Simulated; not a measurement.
# AlH₂F (triplet): PBE, r2SCAN, PBE0, B3LYP, r2SCAN0 over vertical spin and charge gaps and displaced geometries, cc-pVDZ

Aim: run AlH₂F (triplet) with these functionals over vertical spin and charge gaps and displaced geometries, and hold them against the top wave-function level at the same points.

The runs use an electronic-structure code, Gaussian basis; cc-pVDZ, all electrons in the functionals.

Plan: PBE, r2SCAN, PBE0, B3LYP, r2SCAN0, at charge 0, triplet; charge 0, singlet; charge 0, quintet; charge 1, doublet; charge 1, quartet; displaced geometry v1; displaced geometry v2 (not every functional at every point).

44 further runs of the same task are left out: 16 for a known fault of the program, 11 that didn't finish, 17 set aside as unsound or not needed. Runs told in other sessions of the task aren't counted.

### 1 The system

The geometry is a PBE0/def2-TZVP stationary point (not a proven minimum).

4 atoms, charge 0, spin multiplicity 3.

Atoms are counted from 1 here; the program's logs count them from 0.

Bond lengths: Al1–F2 1.669 Å, Al1–H3 1.928 Å, Al1–H4 1.928 Å. Angles: F2–Al1–H3 80.3°, F2–Al1–H4 80.3°, H3–Al1–H4 160.7°.

As a file:

```xyz
4
AlFH2
Al    0.0000    0.0000    0.6741
F     0.0000    0.0000   -0.9945
H     0.0000   -1.9008    0.3505
H     0.0000    1.9008    0.3504
```

No dispersion term is added. B3LYP takes the VWN-RPA correlation.

The geometry shown and the zero of energy belong to the point charge 0, triplet. The yardstick, UCCSDT(Q), and other wave-function levels (R restricted, U unrestricted, valence and pair active spaces) come from earlier runs.

### 2 PBE, charge 0, triplet

File in.yaml:

```yaml
crystal:
  periodic: [false, false, false]
  atoms:
    - {symbol: Al, position_ang: [0.000000, 0.000000, 0.674065]}
    - {symbol: F, position_ang: [0.000000, 0.000000, -0.994493]}
    - {symbol: H, position_ang: [0.000000, -1.900804, 0.350451]}
    - {symbol: H, position_ang: [0.000000, 1.900804, 0.350450]}
basis:
  gaussian: {orbitals: cc-pVDZ}
magnetization: {spin_polarized: true, initial_magnetization: 2}
hamiltonian: {xc: {name: PBE}}
output: {orbitals: {seedname: orbitals}}
```

The run is started by

```sh
> dft run in.yaml --threads 1 --pin off --events-out ev --progress --plain --max-ram 2393MiB
```

Log, shortened:

```text
Functional definition: PBE
  name "PBE"
  cite "Perdew, Burke & Ernzerhof, Phys. Rev. Lett. 77, 3865 (1996) doi:10.1103/PhysRevLett.77.3865"
  parent pbe
[...]
505 factors; their error is unknown
[...]
mean field -9336.65349927 eV, -343.1156874870 hartree, gradient 4.0e-6 eV, S^2 2.008128; 0 other end points of the search recorded, 0 dependent functions left out
reference -9336.65353737 eV, -343.1156888873 hartree; 13, 11 occupied and 29, 31 virtual orbitals, 505 factors
Total energy: -9336.65353737 eV, -343.1156888873 hartree
```

It took 0.9 s on 1 thread of Arm Neoverse V2, shared host.

From the report: ⟨S²⟩ of the determinant 2.008 (pure triplet: 2.00).

### 3 PBE, charge 0, singlet

Edit in.yaml of step 2 so:

```diff
@@ -9,3 +9,3 @@
   gaussian: {orbitals: cc-pVDZ}
-magnetization: {spin_polarized: true, initial_magnetization: 2}
+magnetization: {spin_polarized: true, initial_magnetization: 0}
 hamiltonian: {xc: {name: PBE}}
```

Same command.

Log, shortened:

```text
Functional definition: PBE
  name "PBE"
  cite "Perdew, Burke & Ernzerhof, Phys. Rev. Lett. 77, 3865 (1996) doi:10.1103/PhysRevLett.77.3865"
  parent pbe
[...]
505 factors; their error is unknown
[...]
mean field -9338.49098783 eV, -343.1832139464 hartree, gradient 4.3e-6 eV, S^2 0.000000; 1 other end points of the search recorded, 0 dependent functions left out
reference -9338.49102400 eV, -343.1832152755 hartree; 12, 12 occupied and 30, 30 virtual orbitals, 505 factors
Total energy: -9338.49102400 eV, -343.1832152755 hartree
```

Run time: 0.93 s. Hardware: 1 thread of Arm Neoverse V2, shared host.

From the report: ⟨S²⟩ of the determinant 0.000 (pure singlet: 0.00).

From charge 0, triplet: -42.4 kcal/mol.

### 4 PBE, charge 0, quintet

Edit in.yaml of step 3 so:

```diff
@@ -9,3 +9,3 @@
   gaussian: {orbitals: cc-pVDZ}
-magnetization: {spin_polarized: true, initial_magnetization: 0}
+magnetization: {spin_polarized: true, initial_magnetization: 4}
 hamiltonian: {xc: {name: PBE}}
```

Launched as before.

Log, shortened:

```text
Functional definition: PBE
  name "PBE"
  cite "Perdew, Burke & Ernzerhof, Phys. Rev. Lett. 77, 3865 (1996) doi:10.1103/PhysRevLett.77.3865"
  parent pbe
[...]
505 factors; their error is unknown
[...]
mean field -9332.33443018 eV, -342.9569646255 hartree, gradient 2.0e-5 eV, S^2 6.002174; 0 other end points of the search recorded, 0 dependent functions left out
reference -9332.33447263 eV, -342.9569661856 hartree; 14, 10 occupied and 28, 32 virtual orbitals, 505 factors
Total energy: -9332.33447263 eV, -342.9569661856 hartree
```

Run time: 0.84 s. Hardware: 1 thread of Arm Neoverse V2, shared host.

From the report: ⟨S²⟩ of the determinant 6.002 (pure quintet: 6.00).

From charge 0, triplet: +99.6 kcal/mol.

### 5 PBE, charge 1, doublet

Edit in.yaml of step 4 so:

```diff
@@ -9,3 +9,4 @@
   gaussian: {orbitals: cc-pVDZ}
-magnetization: {spin_polarized: true, initial_magnetization: 4}
+total_charge: 1
+magnetization: {spin_polarized: true, initial_magnetization: 1}
 hamiltonian: {xc: {name: PBE}}
```

Same command.

Log, shortened:

```text
Functional definition: PBE
  name "PBE"
  cite "Perdew, Burke & Ernzerhof, Phys. Rev. Lett. 77, 3865 (1996) doi:10.1103/PhysRevLett.77.3865"
  parent pbe
[...]
505 factors; their error is unknown
[...]
mean field -9328.86805676 eV, -342.8295777521 hartree, gradient 1.2e-5 eV, S^2 0.820423; 0 other end points of the search recorded, 0 dependent functions left out
reference -9328.86809178 eV, -342.8295790392 hartree; 12, 11 occupied and 30, 31 virtual orbitals, 505 factors
Total energy: -9328.86809178 eV, -342.8295790392 hartree
```

Run time: 0.87 s. Hardware: 1 thread of Arm Neoverse V2, shared host.

From the report: ⟨S²⟩ of the determinant 0.820 (pure doublet: 0.75).

From charge 0, triplet: +179.5 kcal/mol.

### 6 PBE, charge 1, quartet

Edit in.yaml of step 5 so:

```diff
@@ -10,3 +10,3 @@
 total_charge: 1
-magnetization: {spin_polarized: true, initial_magnetization: 1}
+magnetization: {spin_polarized: true, initial_magnetization: 3}
 hamiltonian: {xc: {name: PBE}}
```

Same command.

Log, shortened:

```text
Functional definition: PBE
  name "PBE"
  cite "Perdew, Burke & Ernzerhof, Phys. Rev. Lett. 77, 3865 (1996) doi:10.1103/PhysRevLett.77.3865"
  parent pbe
[...]
505 factors; their error is unknown
[...]
mean field -9326.16624370 eV, -342.7302879535 hartree, gradient 7.3e-6 eV, S^2 3.752981; 0 other end points of the search recorded, 0 dependent functions left out
reference -9326.16628154 eV, -342.7302893442 hartree; 13, 10 occupied and 29, 32 virtual orbitals, 505 factors
Total energy: -9326.16628154 eV, -342.7302893442 hartree
```

Wall time 0.9 s (1 thread of Arm Neoverse V2, shared host).

From the report: ⟨S²⟩ of the determinant 3.753 (pure quartet: 3.75).

From charge 0, triplet: +241.8 kcal/mol.

### 7 PBE, displaced geometry v1

File in.yaml:

```yaml
crystal:
  periodic: [false, false, false]
  atoms:
    - {symbol: Al, position_ang: [0.000509, 0.005896, 0.680112]}
    - {symbol: F, position_ang: [-0.000325, -0.010247, -0.999599]}
    - {symbol: H, position_ang: [0.047639, -1.851741, 0.302731]}
    - {symbol: H, position_ang: [-0.055137, 1.887053, 0.332534]}
basis:
  gaussian: {orbitals: cc-pVDZ}
magnetization: {spin_polarized: true, initial_magnetization: 2}
hamiltonian: {xc: {name: PBE}}
output: {orbitals: {seedname: orbitals}}
```

Launched as before.

Log, shortened:

```text
Functional definition: PBE
  name "PBE"
  cite "Perdew, Burke & Ernzerhof, Phys. Rev. Lett. 77, 3865 (1996) doi:10.1103/PhysRevLett.77.3865"
  parent pbe
[...]
505 factors; their error is unknown
[...]
mean field -9336.66645930 eV, -343.1161637596 hartree, gradient 3.5e-5 eV, S^2 2.008149; 0 other end points of the search recorded, 0 dependent functions left out
reference -9336.66649726 eV, -343.1161651543 hartree; 13, 11 occupied and 29, 31 virtual orbitals, 505 factors
Total energy: -9336.66649726 eV, -343.1161651543 hartree
```

Run time: 0.96 s. Hardware: 1 thread of Arm Neoverse V2, shared host.

From the report: ⟨S²⟩ of the determinant 2.008 (pure triplet: 2.00).

From charge 0, triplet: -0.3 kcal/mol.

### 8 PBE, displaced geometry v2

File in.yaml:

```yaml
crystal:
  periodic: [false, false, false]
  atoms:
    - {symbol: Al, position_ang: [0.067224, -0.001144, 0.668950]}
    - {symbol: F, position_ang: [-0.097650, 0.007230, -0.988014]}
    - {symbol: H, position_ang: [-0.021029, -1.925998, 0.348748]}
    - {symbol: H, position_ang: [0.062079, 1.820341, 0.366964]}
basis:
  gaussian: {orbitals: cc-pVDZ}
magnetization: {spin_polarized: true, initial_magnetization: 2}
hamiltonian: {xc: {name: PBE}}
output: {orbitals: {seedname: orbitals}}
```

The command is unchanged.

Log, shortened:

```text
Functional definition: PBE
  name "PBE"
  cite "Perdew, Burke & Ernzerhof, Phys. Rev. Lett. 77, 3865 (1996) doi:10.1103/PhysRevLett.77.3865"
  parent pbe
[...]
505 factors; their error is unknown
[...]
mean field -9336.64358347 eV, -343.1153230882 hartree, gradient 2.7e-5 eV, S^2 2.007807; 0 other end points of the search recorded, 0 dependent functions left out
reference -9336.64362167 eV, -343.1153244921 hartree; 13, 11 occupied and 29, 31 virtual orbitals, 505 factors
Total energy: -9336.64362167 eV, -343.1153244921 hartree
```

Run time: 0.87 s. Hardware: 1 thread of Arm Neoverse V2, shared host.

From the report: ⟨S²⟩ of the determinant 2.008 (pure triplet: 2.00).

From charge 0, triplet: +0.2 kcal/mol.

### 9 r2SCAN, charge 0, triplet

File in.yaml:

```yaml
crystal:
  periodic: [false, false, false]
  atoms:
    - {symbol: Al, position_ang: [0.000000, 0.000000, 0.674065]}
    - {symbol: F, position_ang: [0.000000, 0.000000, -0.994493]}
    - {symbol: H, position_ang: [0.000000, -1.900804, 0.350451]}
    - {symbol: H, position_ang: [0.000000, 1.900804, 0.350450]}
basis:
  gaussian: {orbitals: cc-pVDZ}
magnetization: {spin_polarized: true, initial_magnetization: 2}
hamiltonian: {xc: {name: r2SCAN}}
output: {forces: true}
```

The command is unchanged.

Log:

```text
Functional definition: r2SCAN
  name "r2SCAN"
  cite "Furness, Kaplan, Ning, Perdew & Sun, J. Phys. Chem. Lett. 11, 8208 (2020) doi:10.1021/acs.jpclett.0c02405"
  cite "Furness, Kaplan, Ning, Perdew & Sun, J. Phys. Chem. Lett. 11, 9248 (2020) doi:10.1021/acs.jpclett.0c03077"
  parent r2scan
  parameter k0 = 0.174
  parameter k1 = 0.065
  parameter a1 = 4.9479
  exchange = r2scan_x(k0 = k0, k1 = k1, a1 = a1)
  correlation = r2scan_c
505 factors; their error is unknown
mean field evaluation 1: about -9339.2457 eV, gradient 2.3e1 eV
mean field evaluation 2: about -9320.2361 eV, gradient 7.3e1 eV
mean field evaluation 4: about -9341.2024 eV, gradient 1.3e0 eV
mean field evaluation 8: about -9341.1940 eV, gradient 5.2e-2 eV
mean field evaluation 16: about -9339.6034 eV, gradient 3.0e0 eV
mean field -9341.19397929 eV, -343.2825470501 hartree, gradient 5.0e-5 eV, S^2 2.016954; 0 other end points of the search recorded, 0 dependent functions left out
the calculation of the forces begins
reference -9341.19399321 eV, -343.2825475617 hartree; 13, 11 occupied and 29, 31 virtual orbitals, 505 factors
Total energy: -9341.19399321 eV, -343.2825475617 hartree
Atom 0 at     0.000000     0.000000     0.674065 Å, force    -0.000000     0.000000     1.283320 eV/Å
Atom 1 at     0.000000     0.000000    -0.994493 Å, force    -0.000000    -0.000000    -1.288072 eV/Å
Atom 2 at     0.000000    -1.900804     0.350451 Å, force     0.000000    -0.064227     0.002376 eV/Å
Atom 3 at     0.000000     1.900804     0.350450 Å, force     0.000000     0.064227     0.002376 eV/Å
Dipole moment:    -0.000000     0.000000     0.256024 e Å
```

It took 2.4 s on 1 thread of Arm Neoverse V2, shared host.

From the report: ⟨S²⟩ of the determinant 2.017 (pure triplet: 2.00).

### 10 r2SCAN, charge 0, singlet

Edit in.yaml of step 9 so:

```diff
@@ -9,3 +9,3 @@
   gaussian: {orbitals: cc-pVDZ}
-magnetization: {spin_polarized: true, initial_magnetization: 2}
+magnetization: {spin_polarized: true, initial_magnetization: 0}
 hamiltonian: {xc: {name: r2SCAN}}
```

Launched as before.

Log, shortened:

```text
Functional definition: r2SCAN
  name "r2SCAN"
  cite "Furness, Kaplan, Ning, Perdew & Sun, J. Phys. Chem. Lett. 11, 8208 (2020) doi:10.1021/acs.jpclett.0c02405"
  cite "Furness, Kaplan, Ning, Perdew & Sun, J. Phys. Chem. Lett. 11, 9248 (2020) doi:10.1021/acs.jpclett.0c03077"
  parent r2scan
[...]
505 factors; their error is unknown
[...]
Total energy: -9342.93275561 eV, -343.3464459015 hartree
Atom 0 at     0.000000     0.000000     0.674065 Å, force     0.000000    -0.000000    -1.734836 eV/Å
Atom 1 at     0.000000     0.000000    -0.994493 Å, force     0.000000     0.000000    -1.671174 eV/Å
Atom 2 at     0.000000    -1.900804     0.350451 Å, force    -0.000000     1.695915     1.703005 eV/Å
Atom 3 at     0.000000     1.900804     0.350450 Å, force    -0.000000    -1.695915     1.703005 eV/Å
Dipole moment:    -0.000000     0.000000     0.704421 e Å
```

Wall time 4.4 s (1 thread of Arm Neoverse V2, shared host).

From the report: ⟨S²⟩ of the determinant 0.000 (pure singlet: 0.00).

From charge 0, triplet: -40.1 kcal/mol.

### 11 r2SCAN, charge 0, quintet

Edit in.yaml of step 10 so:

```diff
@@ -9,3 +9,3 @@
   gaussian: {orbitals: cc-pVDZ}
-magnetization: {spin_polarized: true, initial_magnetization: 0}
+magnetization: {spin_polarized: true, initial_magnetization: 4}
 hamiltonian: {xc: {name: r2SCAN}}
```

The command is unchanged.

Log:

```text
Functional definition: r2SCAN
  name "r2SCAN"
  cite "Furness, Kaplan, Ning, Perdew & Sun, J. Phys. Chem. Lett. 11, 8208 (2020) doi:10.1021/acs.jpclett.0c02405"
  cite "Furness, Kaplan, Ning, Perdew & Sun, J. Phys. Chem. Lett. 11, 9248 (2020) doi:10.1021/acs.jpclett.0c03077"
  parent r2scan
  parameter k0 = 0.174
  parameter k1 = 0.065
  parameter a1 = 4.9479
  exchange = r2scan_x(k0 = k0, k1 = k1, a1 = a1)
  correlation = r2scan_c
505 factors; their error is unknown
mean field evaluation 1: about -9336.0608 eV, gradient 1.7e1 eV
mean field evaluation 2: about -9329.4901 eV, gradient 4.5e1 eV
mean field evaluation 4: about -9337.0887 eV, gradient 1.2e0 eV
mean field evaluation 8: about -9337.0968 eV, gradient 1.2e-2 eV
mean field evaluation 16: about -9337.0702 eV, gradient 1.1e-5 eV
mean field -9337.07023515 eV, -343.1310022482 hartree, gradient 1.1e-5 eV, S^2 6.003792; 0 other end points of the search recorded, 0 dependent functions left out
the calculation of the forces begins
reference -9337.07025162 eV, -343.1310028534 hartree; 14, 10 occupied and 28, 32 virtual orbitals, 505 factors
Total energy: -9337.07025162 eV, -343.1310028534 hartree
Atom 0 at     0.000000     0.000000     0.674065 Å, force    -0.000000    -0.000000     2.801897 eV/Å
Atom 1 at     0.000000     0.000000    -0.994493 Å, force    -0.000000     0.000000    -1.795450 eV/Å
Atom 2 at     0.000000    -1.900804     0.350451 Å, force     0.000000    -0.896276    -0.503223 eV/Å
Atom 3 at     0.000000     1.900804     0.350450 Å, force     0.000000     0.896276    -0.503223 eV/Å
Dipole moment:    -0.000000    -0.000000     0.187249 e Å
```

Wall time 2.5 s (1 thread of Arm Neoverse V2, shared host).

From the report: ⟨S²⟩ of the determinant 6.004 (pure quintet: 6.00).

From charge 0, triplet: +95.1 kcal/mol.

### 12 r2SCAN, charge 1, doublet

Edit in.yaml of step 11 so:

```diff
@@ -9,4 +9,4 @@
   gaussian: {orbitals: cc-pVDZ}
-magnetization: {spin_polarized: true, initial_magnetization: 4}
+total_charge: 1
+magnetization: {spin_polarized: true, initial_magnetization: 1}
 hamiltonian: {xc: {name: r2SCAN}}
-output: {forces: true}
```

Same command.

Log, shortened:

```text
Functional definition: r2SCAN
  name "r2SCAN"
  cite "Furness, Kaplan, Ning, Perdew & Sun, J. Phys. Chem. Lett. 11, 8208 (2020) doi:10.1021/acs.jpclett.0c02405"
  cite "Furness, Kaplan, Ning, Perdew & Sun, J. Phys. Chem. Lett. 11, 9248 (2020) doi:10.1021/acs.jpclett.0c03077"
  parent r2scan
[...]
505 factors; their error is unknown
[...]
mean field -9333.29244331 eV, -342.9921709587 hartree, gradient 6.1e-5 eV, S^2 0.944892; 0 other end points of the search recorded, 0 dependent functions left out
reference -9333.29245666 eV, -342.9921714494 hartree; 12, 11 occupied and 30, 31 virtual orbitals, 505 factors
Total energy: -9333.29245666 eV, -342.9921714494 hartree
```

Run time: 2 s. Hardware: 1 thread of Arm Neoverse V2, shared host.

From the report: ⟨S²⟩ of the determinant 0.945 (pure doublet: 0.75).

From charge 0, triplet: +182.2 kcal/mol.

### 13 r2SCAN, charge 1, quartet

Edit in.yaml of step 12 so:

```diff
@@ -10,3 +10,3 @@
 total_charge: 1
-magnetization: {spin_polarized: true, initial_magnetization: 1}
+magnetization: {spin_polarized: true, initial_magnetization: 3}
 hamiltonian: {xc: {name: r2SCAN}}
```

Launched as before.

Log, shortened:

```text
Functional definition: r2SCAN
  name "r2SCAN"
  cite "Furness, Kaplan, Ning, Perdew & Sun, J. Phys. Chem. Lett. 11, 8208 (2020) doi:10.1021/acs.jpclett.0c02405"
  cite "Furness, Kaplan, Ning, Perdew & Sun, J. Phys. Chem. Lett. 11, 9248 (2020) doi:10.1021/acs.jpclett.0c03077"
  parent r2scan
[...]
505 factors; their error is unknown
[...]
mean field -9330.78373786 eV, -342.8999777341 hartree, gradient 3.3e-6 eV, S^2 3.754723; 0 other end points of the search recorded, 0 dependent functions left out
reference -9330.78375317 eV, -342.8999782967 hartree; 13, 10 occupied and 29, 32 virtual orbitals, 505 factors
Total energy: -9330.78375317 eV, -342.8999782967 hartree
```

Wall time 2 s (1 thread of Arm Neoverse V2, shared host).

From the report: ⟨S²⟩ of the determinant 3.755 (pure quartet: 3.75).

From charge 0, triplet: +240.1 kcal/mol.

### 14 r2SCAN, displaced geometry v1

File in.yaml:

```yaml
crystal:
  periodic: [false, false, false]
  atoms:
    - {symbol: Al, position_ang: [0.000509, 0.005896, 0.680112]}
    - {symbol: F, position_ang: [-0.000325, -0.010247, -0.999599]}
    - {symbol: H, position_ang: [0.047639, -1.851741, 0.302731]}
    - {symbol: H, position_ang: [-0.055137, 1.887053, 0.332534]}
basis:
  gaussian: {orbitals: cc-pVDZ}
magnetization: {spin_polarized: true, initial_magnetization: 2}
hamiltonian: {xc: {name: r2SCAN}}
output: {forces: true}
```

Launched as before.

Log:

```text
Functional definition: r2SCAN
  name "r2SCAN"
  cite "Furness, Kaplan, Ning, Perdew & Sun, J. Phys. Chem. Lett. 11, 8208 (2020) doi:10.1021/acs.jpclett.0c02405"
  cite "Furness, Kaplan, Ning, Perdew & Sun, J. Phys. Chem. Lett. 11, 9248 (2020) doi:10.1021/acs.jpclett.0c03077"
  parent r2scan
  parameter k0 = 0.174
  parameter k1 = 0.065
  parameter a1 = 4.9479
  exchange = r2scan_x(k0 = k0, k1 = k1, a1 = a1)
  correlation = r2scan_c
505 factors; their error is unknown
mean field evaluation 1: about -9339.2967 eV, gradient 2.3e1 eV
mean field evaluation 2: about -9320.8793 eV, gradient 7.2e1 eV
mean field evaluation 4: about -9341.2088 eV, gradient 1.3e0 eV
mean field evaluation 8: about -9341.2263 eV, gradient 1.3e-1 eV
mean field evaluation 16: about -9341.2003 eV, gradient 6.3e-5 eV
mean field -9341.20025999 eV, -343.2827778617 hartree, gradient 6.3e-5 eV, S^2 2.017110; 0 other end points of the search recorded, 0 dependent functions left out
the calculation of the forces begins
reference -9341.20027387 eV, -343.2827783717 hartree; 13, 11 occupied and 29, 31 virtual orbitals, 505 factors
Total energy: -9341.20027387 eV, -343.2827783717 hartree
Atom 0 at     0.000509     0.005896     0.680112 Å, force     0.001852     0.137110     1.018531 eV/Å
Atom 1 at    -0.000325    -0.010247    -0.999599 Å, force     0.000393     0.007691    -1.040586 eV/Å
Atom 2 at     0.047639    -1.851741     0.302731 Å, force     0.001799    -0.184925     0.004111 eV/Å
Atom 3 at    -0.055137     1.887053     0.332534 Å, force    -0.004044     0.040124     0.017944 eV/Å
Dipole moment:    -0.000224    -0.010890     0.257401 e Å
```

It took 2.5 s on 1 thread of Arm Neoverse V2, shared host.

From the report: ⟨S²⟩ of the determinant 2.017 (pure triplet: 2.00).

From charge 0, triplet: -0.1 kcal/mol.

### 15 r2SCAN, displaced geometry v2

File in.yaml:

```yaml
crystal:
  periodic: [false, false, false]
  atoms:
    - {symbol: Al, position_ang: [0.067224, -0.001144, 0.668950]}
    - {symbol: F, position_ang: [-0.097650, 0.007230, -0.988014]}
    - {symbol: H, position_ang: [-0.021029, -1.925998, 0.348748]}
    - {symbol: H, position_ang: [0.062079, 1.820341, 0.366964]}
basis:
  gaussian: {orbitals: cc-pVDZ}
magnetization: {spin_polarized: true, initial_magnetization: 2}
hamiltonian: {xc: {name: r2SCAN}}
output: {forces: true}
```

Launched as before.

Log:

```text
Functional definition: r2SCAN
  name "r2SCAN"
  cite "Furness, Kaplan, Ning, Perdew & Sun, J. Phys. Chem. Lett. 11, 8208 (2020) doi:10.1021/acs.jpclett.0c02405"
  cite "Furness, Kaplan, Ning, Perdew & Sun, J. Phys. Chem. Lett. 11, 9248 (2020) doi:10.1021/acs.jpclett.0c03077"
  parent r2scan
  parameter k0 = 0.174
  parameter k1 = 0.065
  parameter a1 = 4.9479
  exchange = r2scan_x(k0 = k0, k1 = k1, a1 = a1)
  correlation = r2scan_c
505 factors; their error is unknown
mean field evaluation 1: about -9339.1847 eV, gradient 2.3e1 eV
mean field evaluation 2: about -9320.5542 eV, gradient 7.3e1 eV
mean field evaluation 4: about -9340.8785 eV, gradient 4.7e0 eV
mean field evaluation 8: about -9341.2124 eV, gradient 1.7e-1 eV
mean field evaluation 16: about -9341.1864 eV, gradient 2.2e-4 eV
mean field -9341.18644241 eV, -343.2822700749 hartree, gradient 4.9e-5 eV, S^2 2.016264; 0 other end points of the search recorded, 0 dependent functions left out
the calculation of the forces begins
reference -9341.18645643 eV, -343.2822705902 hartree; 13, 11 occupied and 29, 31 virtual orbitals, 505 factors
Total energy: -9341.18645643 eV, -343.2822705902 hartree
Atom 0 at     0.067224    -0.001144     0.668950 Å, force     0.174736     0.356237     1.448813 eV/Å
Atom 1 at    -0.097650     0.007230    -0.988014 Å, force    -0.142466    -0.278359    -1.418931 eV/Å
Atom 2 at    -0.021029    -1.925998     0.348748 Å, force    -0.032882    -0.203575    -0.148085 eV/Å
Atom 3 at     0.062079     1.820341     0.366964 Å, force     0.000612     0.125697     0.118203 eV/Å
Dipole moment:     0.019934    -0.063594     0.247052 e Å
```

It took 2.5 s on 1 thread of Arm Neoverse V2, shared host.

From the report: ⟨S²⟩ of the determinant 2.016 (pure triplet: 2.00).

From charge 0, triplet: +0.2 kcal/mol.

[end of part 1 of 3]
